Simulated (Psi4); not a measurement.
**B3LYP/6-31G(d) (spherical functions) run of C3H3N (acrylonitrile)**

Aim: the energy change on altering one bond length of C3H3N (acrylonitrile) at B3LYP/6-31G* (spherical functions), from 2 runs. 

The calculation is run with Psi4 1.11.

**Experimental background.**

NIST CCCBDB quotes, for the gas: dipole moment 3.87 D.

How close the calculation comes is told below.

### 1 The system as given

C3H3N has 7 atoms, charge 0, and is taken as a singlet. As SMILES, `C=CC#N`. The shape is that of a PBE0-D4/def2-TZVP optimisation.

Bond lengths: C1–C2 1.329 Å, C2–C3 1.423 Å, C3–N4 1.152 Å, C1–H5 1.083 Å, C1–H6 1.083 Å, C2–H7 1.085 Å. Angles: C1–C2–C3 122.7°, C2–C3–N4 178.9°, C1–C2–H7 121.5°, C3–C2–H7 115.8°, C2–C1–H5 121.6°, C2–C1–H6 120.6°, H5–C1–H6 117.9°.

### 2 Energy and gradient at B3LYP/6-31G(d) (spherical functions)

c3h3n.json

```json
{
 "schema_name": "qcschema_input",
 "schema_version": 1,
 "molecule": {
  "schema_name": "qcschema_molecule",
  "schema_version": 2,
  "symbols": ["C", "C", "C", "N", "H", "H", "H"],
  "geometry": [-1.02203948, 1.56762231, -0.66246239, 0.70218443, 0.19883698, 0.54690564, 0.7810616, -2.48665281, 0.41352877, 0.87894942, -4.65959219, 0.33142017, -2.46539339, 0.69294367, -1.82037318, -1.02139697, 3.60826196, -0.51496927, 2.14663439, 1.07856119, 1.70595026],
  "molecular_charge": 0,
  "molecular_multiplicity": 1,
  "fix_symmetry": "c1"
 },
 "driver": "gradient",
 "model": {
  "method": "b3lyp",
  "basis": "6-31G*"
 },
 "keywords": {
  "puream": true,
  "e_convergence": 1e-09,
  "d_convergence": 1e-08,
  "scf_type": "pk",
  "dft_radial_points": 99,
  "dft_spherical_points": 590,
  "scf_properties": ["QUADRUPOLE", "LOWDIN_CHARGES", "MULLIKEN_CHARGES"]
 }
}
```

Launch:

```sh
$ psi4 --qcschema c3h3n.json -n 1 --memory 2200MB
```

stdout:

```text
Psi4 1.11 release

gradient() will perform analytic gradient computation.

   => Loading Basis Set <=

    Name: 6-31G*
    Role: ORBITAL
    Keyword: BASIS

         ---------------------------------------------------------
                                   SCF
                              RKS Reference
                        1 Threads,   2098 MiB Core
         ---------------------------------------------------------

  ==> Geometry <==

    Molecular point group: c1
    Full point group: C1

    Geometry (in Bohr), charge = 0, multiplicity = 1:

       Center              X                  Y                   Z               Mass
    ------------   -----------------  -----------------  -----------------  -----------------
         C           -1.333050283462     2.858844801354    -0.805452049547    12.000000000000
         C            0.391173626538     1.490059471354     0.403915980453    12.000000000000
         C            0.470050796538    -1.195430318646     0.270539110453    12.000000000000
         N            0.567938616538    -3.368369698646     0.188430510453    14.003074004430
         H           -2.776404193462     1.984166161354    -1.963362839547     1.007825032230
         H           -1.332407773462     4.899484451354    -0.657958929547     1.007825032230
         H            1.835623586538     2.369783681354     1.562960600453     1.007825032230

  Running in c1 symmetry.

  Rotational constants: A =      1.69879  B =      0.16708  C =      0.15212 [cm^-1]
  Rotational constants: A =  50928.51192  B =   5008.81385  C =   4560.30803 [MHz]
  Nuclear repulsion =   90.529370688285738

  Charge       = 0
  Multiplicity = 1
  Electrons    = 28
  Nalpha       = 14
  Nbeta        = 14

  ==> Algorithm <==

  SCF Algorithm Type is PK.
  DIIS enabled.
  MOM disabled.
  Fractional occupation disabled.
  Guess Type is SAD.
  Energy threshold   = 1.00e-09
  Density threshold  = 1.00e-08
  Integral threshold = 1.00e-12

  ==> Primary Basis <==

  Basis Set: 6-31G*
    Blend: 6-31G*
    Number of shells: 30
    Number of basis functions: 62
    Number of Cartesian functions: 66
    Spherical Harmonics?: true
    Max angular momentum: 2

  ==> DFT Potential <==

   => LibXC <=

    Version 7.1.2

   => Composite Functional: B3LYP <=

    B3LYP Hyb-GGA Exchange-Correlation Functional

    Deriv               =              1
    GGA                 =           TRUE
    Meta                =          FALSE

    Exchange Hybrid     =           TRUE
    MP2 Hybrid          =          FALSE

   => Exchange Functionals <=

    0.0800   Slater exchange
    0.7200         Becke 88

   => Exact (HF) Exchange <=

    0.2000               HF

   => Correlation Functionals <=

    0.1900   Vosko, Wilk & Nusair (VWN5_RPA)
    0.8100   Lee, Yang & Parr

   => LibXC Density Thresholds  <==

    XC_HYB_GGA_XC_B3LYP:  1.00E-15

   => Molecular Quadrature <=

    Radial Scheme          =       TREUTLER
    Pruning Scheme         =           NONE
    Nuclear Scheme         =       TREUTLER

    Blocking Scheme        =         OCTREE
    BS radius alpha        =              1
    Pruning alpha          =              1
    Radial Points          =             99
    Spherical Points       =            590
    Total Points           =         384548
    Total Blocks           =           2761
    Max Points             =            256
    Max Functions          =             62
    Weights Tolerance      =       1.00E-15

  ==> Integral Setup <==

  Using in-core PK algorithm.
   Calculation information:
      Number of atoms:                   7
      Number of AO shells:              30
      Number of primitives:             72
      Number of atomic orbitals:        66
      Number of basis functions:        62

      Integral cutoff                 1.00e-12
      Number of threads:                 1

  Performing in-core PK
  Using 3816162 doubles for integral storage.
  We computed 103043 shell quartets total.
  Whereas there are 108345 unique shell quartets.

  ==> DiskJK: Disk-Based J/K Matrices <==

    J tasked:                  Yes
    K tasked:                  Yes
    wK tasked:                  No
    Memory [MiB]:              969
    Schwarz Cutoff:          1E-12

  Cached 100.0% of DFT collocation blocks in 0.590 [GiB].

  Minimum eigenvalue in the overlap matrix is 1.8868027177E-03.
  Reciprocal condition number of the overlap matrix is 4.1019060851E-04.
    Using symmetric orthogonalization.

  ==> Pre-Iterations <==

  SCF Guess: Superposition of Atomic Densities via on-the-fly atomic UHF (no occupation information).

   -------------------------
    Irrep   Nso     Nmo
   -------------------------
     A         62      62
   -------------------------
    Total      62      62
   -------------------------

  ==> Iterations <==

                        Total Energy        Delta E     RMS |[F,P]|

   @RKS iter SAD:  -170.14347569537401   -1.70143e+02   0.00000e+00
   @RKS iter   1:  -170.61076584988905   -4.67290e-01   1.02861e-02 ADIIS/DIIS
   @RKS iter   2:  -170.47323372876653    1.37532e-01   1.35607e-02 ADIIS/DIIS
   @RKS iter   3:  -170.77279316939979   -2.99559e-01   5.39217e-03 ADIIS/DIIS
   @RKS iter   4:  -170.82595459394818   -5.31614e-02   6.39155e-04 ADIIS/DIIS
   @RKS iter   5:  -170.82662457180965   -6.69978e-04   2.02416e-04 ADIIS/DIIS
   @RKS iter   6:  -170.82670546235403   -8.08905e-05   5.13746e-05 DIIS
   @RKS iter   7:  -170.82671019631874   -4.73396e-06   2.35120e-05 DIIS
   @RKS iter   8:  -170.82671122994398   -1.03363e-06   3.91342e-06 DIIS
   @RKS iter   9:  -170.82671125656296   -2.66190e-08   5.45821e-07 DIIS
   @RKS iter  10:  -170.82671125709442   -5.31458e-10   3.57236e-08 DIIS
   @RKS iter  11:  -170.82671125709689   -2.47269e-12   4.75152e-09 DIIS
  Energy and wave function converged.

  ==> Post-Iterations <==

   Electrons on quadrature grid:
      Ntotal   =   27.9999999696 ; deviation = -3.040e-08

    Orbital Energies [Eh]
    ---------------------

    Doubly Occupied:

       1A    -14.337477     2A    -10.238440     3A    -10.227240
       4A    -10.222055     5A     -0.912058     6A     -0.819046
       7A     -0.659195     8A     -0.540409     9A     -0.482658
      10A     -0.417853    11A     -0.381157    12A     -0.361520
      13A     -0.337213    14A     -0.290407

    Virtual:

      15A     -0.053806    16A      0.028807    17A      0.116122
      18A      0.117965    19A      0.120293    20A      0.148653
      21A      0.248530    22A      0.317489    23A      0.328101
      24A      0.500446    25A      0.521917    26A      0.552540
      27A      0.584175    28A      0.617860    29A      0.640470
      30A      0.643275    31A      0.676025    32A      0.729518
      33A      0.814599    34A      0.826379    35A      0.844889
      36A      0.897829    37A      0.903303    38A      0.971568
      39A      1.085204    40A      1.149743    41A      1.208752
      42A      1.338890    43A      1.416865    44A      1.528732
      45A      1.539904    46A      1.584074    47A      1.648405
      48A      1.680019    49A      1.935123    50A      1.944316
      51A      1.970734    52A      1.991528    53A      2.002087
      54A      2.096040    55A      2.269119    56A      2.333659
      57A      2.495913    58A      2.636287    59A      2.804965
      60A      2.806148    61A      3.015187    62A      3.325353

    Final Occupation by Irrep:
              A
    DOCC [    14 ]
    NA   [    14 ]
    NB   [    14 ]

  @RKS Final Energy:  -170.82671125709689

   => Energetics <=

    Nuclear Repulsion Energy =             90.5293706882857379
    One-Electron Energy =                -408.1544198116970392
    Two-Electron Energy =                 166.4027970216467622
    DFT Exchange-Correlation Energy =     -19.6044591553323393
    Empirical Dispersion Energy =           0.0000000000000000
    VV10 Nonlocal Energy =                  0.0000000000000000
    Total Energy =                       -170.8267112570968891

Computation Completed

Properties will be evaluated at   0.000000,   0.000000,   0.000000 [a0]

Properties computed using the SCF density matrix

 Multipole Moments:

 ------------------------------------------------------------------------------------
     Multipole            Electronic (a.u.)      Nuclear  (a.u.)        Total (a.u.)
 ------------------------------------------------------------------------------------

 L = 1.  Multiply by 2.5417464519 to convert [e a0] to [Debye]
 Dipole X            :          0.9536198           -1.1285732           -0.1749534
 Dipole Y            :         -3.0903886            4.5956901            1.5053016
 Dipole Z            :          0.5009480           -0.5253293           -0.0243814
 Magnitude           :                                                    1.5156306

 L = 2.  Multiply by 1.3450342976 to convert [e a0^2] to [Debye ang]
 Quadrupole XX       :        -44.2459524           28.0170503          -16.2289021
 Quadrupole XY       :         44.1576284          -43.8182675            0.3393610
 Quadrupole XZ       :        -16.8039640           18.0991434            1.2951794
 Quadrupole YY       :       -203.2857955          183.9130858          -19.3727097
 Quadrupole YZ       :         20.1555204          -20.0036298            0.1518906
 Quadrupole ZZ       :        -29.2003455           12.2896470          -16.9106985
 Traceless XX        :         47.9980787          -46.7228774            1.2752013
 Traceless YY        :       -111.0417643          109.1731581           -1.8686063
 Traceless ZZ        :         63.0436856          -62.4502807            0.5934049

 ------------------------------------------------------------------------------------
  Mulliken Charges: (a.u.)
   Center  Symbol    Alpha    Beta     Spin     Total
       1     C     3.14422  3.14422  0.00000 -0.28844
       2     C     3.05366  3.05366  0.00000 -0.10733
       3     C     2.91833  2.91833  0.00000  0.16334
       4     N     3.65236  3.65236  0.00000 -0.30472
       5     H     0.41023  0.41023  0.00000  0.17953
       6     H     0.41475  0.41475  0.00000  0.17049
       7     H     0.40644  0.40644  0.00000  0.18713

   Total alpha = 14.00000, Total beta = 14.00000, Total charge = -0.00000

  Lowdin Charges: (a.u.)
   Center  Symbol    Alpha    Beta     Spin     Total
       1     C     3.09883  3.09883  0.00000 -0.19766
       2     C     3.07872  3.07872  0.00000 -0.15743
       3     C     3.00674  3.00674  0.00000 -0.01347
       4     N     3.54451  3.54451  0.00000 -0.08902
       5     H     0.42474  0.42474  0.00000  0.15053
       6     H     0.42684  0.42684  0.00000  0.14632
       7     H     0.41963  0.41963  0.00000  0.16073

  Total alpha = 14.00000, Total beta = 14.00000, Total charge = -0.00000

	total time  =          7 seconds =       0.12 minutes

         ------------------------------------------------------------
                                   SCF GRAD
         ------------------------------------------------------------

  ==> Geometry <==

    Molecular point group: c1
    Full point group: C1

    Geometry (in Bohr), charge = 0, multiplicity = 1:

       Center              X                  Y                   Z               Mass
    ------------   -----------------  -----------------  -----------------  -----------------
         C           -1.333050283462     2.858844801354    -0.805452049547    12.000000000000
         C            0.391173626538     1.490059471354     0.403915980453    12.000000000000
         C            0.470050796538    -1.195430318646     0.270539110453    12.000000000000
         N            0.567938616538    -3.368369698646     0.188430510453    14.003074004430
         H           -2.776404193462     1.984166161354    -1.963362839547     1.007825032230
         H           -1.332407773462     4.899484451354    -0.657958929547     1.007825032230
         H            1.835623586538     2.369783681354     1.562960600453     1.007825032230

  Nuclear repulsion =   90.529370688285738

  ==> Basis Set <==

  Basis Set: 6-31G*
    Blend: 6-31G*
    Number of shells: 30
    Number of basis functions: 62
    Number of Cartesian functions: 66
    Spherical Harmonics?: true
    Max angular momentum: 2

  ==> DirectJKGrad: Integral-Direct SCF Gradients <==

    Gradient:                    1
    J tasked:                  Yes
    K tasked:                  Yes
    wK tasked:                  No
    Integrals threads:           1
    Schwarz Cutoff:          1E-12

  ==> DFT Potential <==

   => LibXC <=

    Version 7.1.2

   => Composite Functional: B3LYP <=

    B3LYP Hyb-GGA Exchange-Correlation Functional

    Deriv               =              1
    GGA                 =           TRUE
    Meta                =          FALSE

    Exchange Hybrid     =           TRUE
    MP2 Hybrid          =          FALSE

   => Exchange Functionals <=

    0.0800   Slater exchange
    0.7200         Becke 88

   => Exact (HF) Exchange <=

    0.2000               HF

   => Correlation Functionals <=

    0.1900   Vosko, Wilk & Nusair (VWN5_RPA)
    0.8100   Lee, Yang & Parr

   => LibXC Density Thresholds  <==

    XC_HYB_GGA_XC_B3LYP:  1.00E-15

   => Molecular Quadrature <=

    Radial Scheme          =       TREUTLER
    Pruning Scheme         =           NONE
    Nuclear Scheme         =       TREUTLER

    Blocking Scheme        =         OCTREE
    BS radius alpha        =              1
    Pruning alpha          =              1
    Radial Points          =             99
    Spherical Points       =            590
    Total Points           =         384548
    Total Blocks           =           2761
    Max Points             =            256
    Max Functions          =             62
    Weights Tolerance      =       1.00E-15

  -Total Gradient:
     Atom            X                  Y                   Z
    ------   -----------------  -----------------  -----------------
       1        0.006034504136    -0.005362454703     0.004192125186
       2       -0.006356911044     0.001453442453    -0.004722277686
       3        0.000595360974    -0.021250844127    -0.001071887722
       4       -0.001239895462     0.028238682600     0.001090294544
       5        0.001554329360    -0.000047657074     0.001173312955
       6        0.000632684718    -0.001956263363     0.000342130043
       7       -0.001221382392    -0.001073644872    -0.001004600698

	total time  =          1 seconds =       0.02 minutes

    Psi4 run time: 0:00:08.28
```

The result, in JSON:

```text
{
 "driver": "gradient",
 "model": {
  "method": "b3lyp",
  "basis": "6-31G*"
 },
 "success": true,
 "return_result": [0.006034504135722651, -0.005362454703271818, 0.0041921251859100145, -0.006356911044134883, 0.0014534424527811556, -0.004722277685858742, 0.0005953609742471271, -0.02125084412700251, -0.00107188772157878, -0.0012398954616364977, 0.02823868259980533, 0.0010902945441032819, 0.0015543293602291175, -4.7657073732360056e-05, 0.0011733129554725996, 0.000632684717676914, -0.0019562633627395742, 0.0003421300427098751, -0.001221382392057907, -0.0010736448719160518, -0.0010046006981192651],
 "properties": {
  "calcinfo_nbasis": 62,
  "calcinfo_nmo": 62,
  "calcinfo_nalpha": 14,
  "calcinfo_nbeta": 14,
  "calcinfo_natom": 7,
  "nuclear_repulsion_energy": 90.52937068828574,
  "return_energy": -170.8267112570969,
  "return_gradient": [0.006034504135722651, -0.005362454703271818, 0.0041921251859100145, -0.006356911044134883, 0.0014534424527811556, -0.004722277685858742, 0.0005953609742471271, -0.02125084412700251, -0.00107188772157878, -0.0012398954616364977, 0.02823868259980533, 0.0010902945441032819, 0.0015543293602291175, -4.7657073732360056e-05, 0.0011733129554725996, 0.000632684717676914, -0.0019562633627395742, 0.0003421300427098751, -0.001221382392057907, -0.0010736448719160518, -0.0010046006981192651],
  "scf_one_electron_energy": -408.15441981169704,
  "scf_two_electron_energy": 166.40279702164676,
  "scf_xc_energy": -19.60445915533234,
  "scf_dipole_moment": [-0.17495344696652082, 1.5053015695583918, -0.02438137151071973],
  "scf_total_energy": -170.8267112570969,
  "scf_total_gradient": [0.006034504135722651, -0.005362454703271818, 0.0041921251859100145, -0.006356911044134883, 0.0014534424527811556, -0.004722277685858742, 0.0005953609742471271, -0.02125084412700251, -0.00107188772157878, -0.0012398954616364977, 0.02823868259980533, 0.0010902945441032819, 0.0015543293602291175, -4.7657073732360056e-05, 0.0011733129554725996, 0.000632684717676914, -0.0019562633627395742, 0.0003421300427098751, -0.001221382392057907, -0.0010736448719160518, -0.0010046006981192651],
  "scf_iterations": 11
 }
}
```

It took 9.3 s on 1 thread of AMD EPYC 9R45 (Zen 5), shared host; peak memory 0.87 GiB.

(Continued in part 2 of 2.)
